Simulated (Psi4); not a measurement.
# SiS (SMILES [Si-]#[S+]): a chain of runs

We compute a geometry optimisation (B3LYP-D3(BJ)/cc-pVDZ), then the harmonic vibrations, then the energy (MP2/cc-pVTZ), then the vertical excitations (TD-B3LYP/cc-pVDZ) of SiS. 

The calculation is run with Psi4 1.11.

**Experimental background.**

From NIST CCCBDB, for the gas: dipole moment 1.73 D.

From Huber and Herzberg, Constants of Diatomic Molecules, for the gas: bond length 1.92932 Å; harmonic wavenumber 749.64 cm⁻¹.

How close the calculation comes is told below.

**1. The molecule**

SiS has 2 atoms, charge 0, and is taken as a singlet. SMILES: `[Si-]#[S+]`. The bond length is the measured one. The run starts from this shape.

Bond lengths: Si1–S2 1.929 Å.

**2. A structure relaxation at B3LYP-D3(BJ)/cc-pVDZ (density fitting) (run 1)**

ssi.in reads:

```
memory 1600 mb

molecule m {
  0 1
  Si     0.000000     0.000000     0.000000
  S      0.000000     0.000000     1.929321
}

set globals {
  basis cc-pVDZ
  geom_maxiter 60
}

optimize("b3lyp-d3bj2b")
```

Started as:

```
psi4 ssi.in ssi.out -n 1
```

ssi.out:

```text
[...]
  Running in c2v symmetry.
[...]
  Nuclear repulsion =   61.439073741528752
[...]
  Multiplicity = 1
[...]
  Nalpha       = 15
  Nbeta        = 15
[...]
    Number of basis functions: 36
[...]
   @DF-RKS iter   1:  -687.65496411477977   -2.43788e-01   1.58815e-02 DIIS/ADIIS
[...]
   @DF-RKS iter   6:  -687.73533250935111    9.09495e-13   2.41331e-09 DIIS
[...]
    Orbital Energies [Eh]
    ---------------------
    Doubly Occupied:
       1A1   -88.867907     2A1   -66.183645     3A1    -7.932147
       1B2    -5.891709     1B1    -5.891709     4A1    -5.891677
       5A1    -5.327291     2B2    -3.686594     2B1    -3.686594
       6A1    -3.681504     7A1    -0.709670     8A1    -0.439090
       3B2    -0.287233     3B1    -0.287233     9A1    -0.284582
[...]
  @DF-RKS Final Energy:  -687.73533250935111
   => Energetics <=
    Nuclear Repulsion Energy =             60.4686489626071477
    One-Electron Energy =               -1071.6011326483751418
    Two-Electron Energy =                 360.9156363062939477
    DFT Exchange-Correlation Energy =     -37.5152628373657535
    Empirical Dispersion Energy =          -0.0032222925113914
    VV10 Nonlocal Energy =                  0.0000000000000000
    Total Energy =                       -687.7353325093512240
[...]
 Multipole Moments:
 ------------------------------------------------------------------------------------
     Multipole            Electronic (a.u.)      Nuclear  (a.u.)        Total (a.u.)
 ------------------------------------------------------------------------------------
 L = 1.  Multiply by 2.5417464519 to convert [e a0] to [Debye]
 Dipole X            :          0.0000000            0.0000000            0.0000000
 Dipole Y            :          0.0000000            0.0000000            0.0000000
 Dipole Z            :         -0.6753242            0.0013488           -0.6739754
 Magnitude           :                                                    0.6739754
[...]
  -Total Gradient:
     Atom            X                  Y                   Z
    ------   -----------------  -----------------  -----------------
       1        0.000000000000     0.000000000000     0.000013487998
       2        0.000000000000    -0.000000000000    -0.000028602722
[...]
    Final optimized geometry and variables:
    Molecular point group: c2v
    Full point group: C_inf_v
    Geometry (in Angstrom), charge = 0, multiplicity = 1:
    SI           0.000000000000     0.000000000000    -1.045460744469
    S            0.000000000000     0.000000000000     0.914822761507
    Psi4 run time: 0:00:09.17
[...]
```

Standard output:

```text
Optimizer: Optimization complete!
```

It took 11 s on 1 thread of Intel Xeon Platinum 8488C (Sapphire Rapids), shared host; peak memory 0.32 GiB.

The path in brief:

```tsv
step	energy from the first frame kept (eV)	largest force (eV/Å)
0	0.0000	0.9871
1	-0.0140	0.2433
2	-0.0149	0.0164
3	-0.0149	0.0015
```

After the run. Bond lengths: Si1–S2 1.960 Å.

**3. Vibrational wavenumbers at B3LYP-D3(BJ)/cc-pVDZ (density fitting) (run 2)**

input.in reads:

```
memory 1600 MB

molecule {
  0 1
  Si     0.000000     0.000000    -0.016513
  S      0.000000     0.000000     1.943771
  units angstrom
  symmetry c1
}

set basis cc-pVDZ
set t 600.0
set rotational_symmetry_number 1

result, w = freq('b3lyp-d3bj2b', return_wfn=True)
print_variables()
```

Started as:

```
psi4 -n 1 input.in input.out
```

input.out:

```text
[...]
  Running in c1 symmetry.
[...]
  Nuclear repulsion =   60.468633723521691
[...]
  Multiplicity = 1
[...]
  Nalpha       = 15
  Nbeta        = 15
[...]
    Number of basis functions: 36
[...]
   @DF-RKS iter   1:  -687.65273406091660   -2.70752e-01   9.53442e-03 DIIS/ADIIS
[...]
   @DF-RKS iter  10:  -687.73533222375499   -3.41061e-13   2.79776e-09 DIIS
[...]
  @DF-RKS Final Energy:  -687.73533222375499
   => Energetics <=
    Nuclear Repulsion Energy =             60.4897705438389508
    One-Electron Energy =               -1071.6436137983423578
    Two-Electron Energy =                 360.9372338030336209
    DFT Exchange-Correlation Energy =     -37.5155004277581199
    Empirical Dispersion Energy =          -0.0032223445271006
    VV10 Nonlocal Energy =                  0.0000000000000000
    Total Energy =                       -687.7353322237549946
[...]
 Multipole Moments:
 ------------------------------------------------------------------------------------
     Multipole            Electronic (a.u.)      Nuclear  (a.u.)        Total (a.u.)
 ------------------------------------------------------------------------------------
 L = 1.  Multiply by 2.5417464519 to convert [e a0] to [Debye]
 Dipole X            :         -0.0000000            0.0000000           -0.0000000
 Dipole Y            :         -0.0000000            0.0000000           -0.0000000
 Dipole Z            :         -0.6742556            0.0013483           -0.6729072
 Magnitude           :                                                    0.6729072
[...]
  -Total Gradient:
     Atom            X                  Y                   Z
    ------   -----------------  -----------------  -----------------
       1       -0.000000000000    -0.000000000000     0.000409277026
       2       -0.000000000000     0.000000000000    -0.000424371873
[...]
  ==> Harmonic Vibrational Analysis <==
[...]
  Freq [cm^-1]                 735.5655
[...]
  IR activ [km/mol]            44.5479
[...]
  Total E_0, Enthalpy at 0 [K]                                                         -687.73365677 [Eh]
[...]
  Total H, Enthalpy at  600.00 [K]                                                     -687.72631328 [Eh]
[...]
  Total G, Gibbs energy at  600.00 [K]                                                 -687.78289361 [Eh]
[...]
```

It took 19 s on 1 thread of Intel Xeon Platinum 8488C (Sapphire Rapids), shared host; peak memory 0.34 GiB.

**4. The energy at MP2/cc-pVTZ (density fitting, density fitting for correlation) (run 3)**

calc.in reads:

```
memory 1.6 GB

molecule {
  Si     0.000000     0.000000    -0.016513
  S      0.000000     0.000000     1.943771
}

set basis cc-pVTZ
set reference rhf
set freeze_core true

e_tot, wfn = energy('mp2', return_wfn=True)
print_variables()
```

Started as:

```
psi4 calc.in calc.out -n 1
```

calc.out:

```text
[...]
  Running in c2v symmetry.
[...]
  Nuclear repulsion =   60.468633723521691
[...]
  Multiplicity = 1
[...]
  Nalpha       = 15
  Nbeta        = 15
[...]
    Number of basis functions: 68
[...]
   @DF-RHF iter   1:  -686.47055720332582   -6.18952e-01   6.53229e-03 DIIS/ADIIS
[...]
   @DF-RHF iter  11:  -686.50531992181857   -9.09495e-13   2.91752e-09 DIIS
[...]
    Orbital Energies [Eh]
    ---------------------
    Doubly Occupied:
       1A1   -91.938457     2A1   -68.844805     3A1    -8.941713
       4A1    -6.621737     1B2    -6.621190     1B1    -6.621190
       5A1    -6.188695     2B2    -4.289410     2B1    -4.289410
       6A1    -4.289049     7A1    -0.934107     8A1    -0.573597
       9A1    -0.389569     3B2    -0.383725     3B1    -0.383725
[...]
  @DF-RHF Final Energy:  -686.50531992181857
   => Energetics <=
    Nuclear Repulsion Energy =             60.4686337235216911
    One-Electron Energy =               -1071.3271474136347479
    Two-Electron Energy =                 324.3531937682945454
    Total Energy =                       -686.5053199218185682
[...]
 Multipole Moments:
 ------------------------------------------------------------------------------------
     Multipole            Electronic (a.u.)      Nuclear  (a.u.)        Total (a.u.)
 ------------------------------------------------------------------------------------
 L = 1.  Multiply by 2.5417464519 to convert [e a0] to [Debye]
 Dipole X            :          0.0000000            0.0000000            0.0000000
 Dipole Y            :          0.0000000            0.0000000            0.0000000
 Dipole Z            :         -0.9689861            0.0013488           -0.9676373
 Magnitude           :                                                    0.9676373
[...]
```

Run time: 3.6 s. Hardware: 1 thread of Intel Xeon Platinum 8488C (Sapphire Rapids), shared host; peak memory 0.29 GiB.

**5. The vertical excitations at TD-B3LYP/cc-pVDZ (density fitting, save jk yes) (run 4)**

calc.dat reads:

```
memory 1600 MB

molecule {
  Si
  S 1 R2

  R2 = 1.960284
}

set globals {
  basis cc-pVDZ
  save_jk true
}

from psi4.driver.procrouting.response.scf_response import tdscf_excitations
result, w = energy("b3lyp", return_wfn=True)
states = tdscf_excitations(w, states=4, tda=False)
```

Started as:

```
psi4 -i calc.dat -o calc.out -n 1
```

calc.out:

```text
[...]
  Running in c2v symmetry.
[...]
  Nuclear repulsion =   60.468633723521705
[...]
  Multiplicity = 1
[...]
  Nalpha       = 15
  Nbeta        = 15
[...]
    Number of basis functions: 36
[...]
   @DF-RKS iter   1:  -687.64951176845727   -2.70752e-01   1.60736e-02 DIIS/ADIIS
[...]
   @DF-RKS iter   8:  -687.73211021689849   -7.66249e-10   2.38299e-07 DIIS
[...]
    Orbital Energies [Eh]
    ---------------------
    Doubly Occupied:
       1A1   -88.867907     2A1   -66.183645     3A1    -7.932147
       1B1    -5.891709     1B2    -5.891709     4A1    -5.891677
       5A1    -5.327291     2B2    -3.686594     2B1    -3.686594
       6A1    -3.681504     7A1    -0.709670     8A1    -0.439090
       3B1    -0.287233     3B2    -0.287233     9A1    -0.284582
[...]
  @DF-RKS Final Energy:  -687.73211021689849
   => Energetics <=
    Nuclear Repulsion Energy =             60.4686337235217053
    One-Electron Energy =               -1071.6011187879412319
    Two-Electron Energy =                 360.9156386335660045
    DFT Exchange-Correlation Energy =     -37.5152637860450611
    Empirical Dispersion Energy =           0.0000000000000000
    VV10 Nonlocal Energy =                  0.0000000000000000
    Total Energy =                       -687.7321102168984908
[...]
 Multipole Moments:
 ------------------------------------------------------------------------------------
     Multipole            Electronic (a.u.)      Nuclear  (a.u.)        Total (a.u.)
 ------------------------------------------------------------------------------------
 L = 1.  Multiply by 2.5417464519 to convert [e a0] to [Debye]
 Dipole X            :          0.0000000            0.0000000            0.0000000
 Dipole Y            :          0.0000000            0.0000000            0.0000000
 Dipole Z            :         -0.6753298            0.0013488           -0.6739810
 Magnitude           :                                                    0.6739810
[...]
**********                               WARNING                                **********
**********       The names of excited state variables changed between 1.5       **********
[...]
                                    Excitation Energy         Total Energy        Oscillator Strength             Rotatory Strength
[...]
Excited State    1 (1 A2):   0.14544 au   313.27 nm f = 0.0000
[...]
Excited State    2 (1 A1):   0.15467 au   294.58 nm f = 0.0000
[...]
Excited State    3 (1 B2):   0.16129 au   282.49 nm f = 0.0202
[...]
Excited State    4 (1 B1):   0.16129 au   282.49 nm f = 0.0202
[...]
```

It took 7.5 s on 1 thread of Intel Xeon Platinum 8488C (Sapphire Rapids), shared host; peak memory 0.32 GiB.

The roots found:

```tsv
excited state	energy (eV)	strength	label
1	3.958	0.0000	A2 1
2	4.209	0.0000	A1 1
3	4.389	0.0202	B2 1
4	4.389	0.0202	B1 1
```

**6. What came out**

| quantity | value |
| --- | --- |
| run 1, B3LYP-D3(BJ)/cc-pVDZ: total energy at the end | -687.73533 Eh |
| run 1, B3LYP-D3(BJ)/cc-pVDZ: dipole moment | 1.71 D |
| run 1, B3LYP-D3(BJ)/cc-pVDZ: HOMO energy | -7.74 eV |
| run 1, B3LYP-D3(BJ)/cc-pVDZ: LUMO energy | -2.43 eV |
| run 1, B3LYP-D3(BJ)/cc-pVDZ: HOMO–LUMO gap | 5.32 eV |
| run 1, B3LYP-D3(BJ)/cc-pVDZ: bond length | 1.960 Å |
| run 1, B3LYP-D3(BJ)/cc-pVDZ: dispersion energy | -8.46 kJ/mol |
| run 2, B3LYP-D3(BJ)/cc-pVDZ: harmonic wavenumber | 736 cm⁻¹ |
| run 2, B3LYP-D3(BJ)/cc-pVDZ: zero-point energy | 4.4 kJ/mol |
| run 2, B3LYP-D3(BJ)/cc-pVDZ: ideal-gas entropy at 600 K (symmetry number 1 as used) | 59.2 cal/(mol K) |
| run 3, MP2/cc-pVTZ: total energy | -686.76589 Eh |
| run 3, MP2/cc-pVTZ: HOMO energy (Hartree–Fock orbitals) | -10.44 eV |
| run 3, MP2/cc-pVTZ: LUMO energy (Hartree–Fock orbitals) | 0.65 eV |
| run 3, MP2/cc-pVTZ: HOMO–LUMO gap (Hartree–Fock orbitals) | 11.10 eV |
| run 3, MP2/cc-pVTZ: correlation energy (10 core orbitals frozen) | -260.6 mEh |
| run 4, TD-B3LYP/cc-pVDZ: ground-state or mean-field energy | -687.73211 Eh |
| run 4, TD-B3LYP/cc-pVDZ: dipole moment (B3LYP Kohn–Sham density) | 1.71 D |
| run 4, TD-B3LYP/cc-pVDZ: HOMO energy (B3LYP Kohn–Sham orbitals) | -7.74 eV |
| run 4, TD-B3LYP/cc-pVDZ: LUMO energy (B3LYP Kohn–Sham orbitals) | -2.43 eV |
| run 4, TD-B3LYP/cc-pVDZ: HOMO–LUMO gap (B3LYP Kohn–Sham orbitals) | 5.32 eV |
| run 4, TD-B3LYP/cc-pVDZ: lowest excitation energy | 3.96 eV |

What this shows: The optimisation (run 1, B3LYP-D3(BJ)/cc-pVDZ) took 4 steps and changed the energy by -0.015 eV. The one mode (run 2, B3LYP-D3(BJ)/cc-pVDZ) is real, so the shape is a minimum at this level. At B3LYP-D3(BJ)/cc-pVDZ: The measured dipole moment is 1.73 D (NIST CCCBDB); the computed value is 0.02 D (1.0 %) too low. At B3LYP-D3(BJ)/cc-pVDZ: The measured harmonic wavenumber is 750 cm⁻¹ (Huber and Herzberg, Constants of Diatomic Molecules); the computed value is 14 cm⁻¹ (1.9 %) too low. The brightest of the 4 transitions from the ground state lies at 4.39 eV (282 nm, f = 0.040, degenerate roots summed); the lowest, at 3.96 eV, has f = 0.000.
